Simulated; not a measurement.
## Property card for Ni

Ni:
```
CELL_PARAMETERS angstrom
      0.00000     1.74022     1.74022
      1.74022     0.00000     1.74022
      1.74022     1.74022     0.00000
ATOMIC_POSITIONS crystal
  Ni 0.00000 0.00000 0.00000
```
The run started spin-polarised and ended ferromagnetic.

Space group Fm-3m (No. 225), fcc (Cu type); conventional cell a = b = c = 3.4804 Å, α = β = γ = 90.00°.

Method: r²SCAN (plane waves, PAW). Geometry: relaxed at this level of theory. Other levels are named where they apply.

### Cell and energy

```json
{
 "volume_per_atom": "10.54 Å³",
 "density": "9.25 g/cm³"
}
```

### Electronic structure

```json
{
 "electronic_character": "metallic (no gap)",
 "Density of states at the Fermi level": "1.2 states/eV per atom (mean over ±0.08 eV)"
}
```

### Magnetism

```json
{
  "magnetic_order": "ferromagnetic",
  "net_moment": "0.75 μB per atom"
}
```

### Mechanics

```json
{
 "Bulk modulus (Birch–Murnaghan fit)": "216 GPa",
 "Pressure derivative B′": "4.7",
 "Elastic constants (relaxed ions, GPa)": "C11 = 308, C12 = 173, C44 = 146",
 "mechanical_stability": "stable (all eigenvalues of C positive)",
 "hill_bulk_and_shear_moduli": "218 and 107 GPa",
 "Young's modulus": "276 GPa",
 "Poisson's ratio": "0.29",
 "debye_temperature_from_the_elastic_constants": "515 K"
}
```

Measured values beside these (the calculation is for a static lattice, so differences also hold thermal and zero-point effects unless the basis says static lattice):

| quantity | measured | r²SCAN | basis and source |
|---|---|---|---|
| a (Å) | 3.508 | 3.480 | static lattice; 0 K; static lattice: zero-point anharmonic expansion removed; as given in Daniel Mejia-Rodriguez, S. B. Trickey, Physical review. B. (2018), arXiv:1807.09216 |
| B₀ (GPa) | 192 | 216 | static lattice; 0 K; 0 K value with the zero-point phonon effect removed; as given in Daniel Mejia-Rodriguez, S. B. Trickey, Physical review. B. (2018), arXiv:1807.09216 |
| C11 (GPa) | 261 | 308 | 0 K or low temperature; 0 K; low-temperature values given for 0 K; zero-point effects included; as given in Changle Li, Song Lu, Levente Vitos, Scripta Materialia (2021), arXiv:2102.01972 |
| C12 (GPa) | 151 | 173 | 0 K or low temperature; 0 K; low-temperature values given for 0 K; zero-point effects included; as given in Changle Li, Song Lu, Levente Vitos, Scripta Materialia (2021), arXiv:2102.01972 |
| C44 (GPa) | 132 | 146 | 0 K or low temperature; 0 K; low-temperature values given for 0 K; zero-point effects included; as given in Changle Li, Song Lu, Levente Vitos, Scripta Materialia (2021), arXiv:2102.01972 |

The cell was relaxed with r²SCAN under the symmetry of its start. Spin order of the final state: ferromagnetic, chosen from 3 collinear starts compared on coarse meshes (ties went to the first, and starts can fall back to one state), not a proven ground state. Textbook magnetic order: ferromagnetic. Other orbital occupations within this spin state were not tried. For itinerant 3d metals, meta-GGAs of the SCAN family and hybrids are commonly reported to give too large moments. As this level gives no gap, shear constants depend on the k-mesh and smearing (Fermi–Dirac, 0.1 eV here).

Potentials: the earlier of the program's two PAW sets. The files were generated under PBE; for other functionals the program regenerates the frozen cores, and for LDA and PBEsol the local potential too.
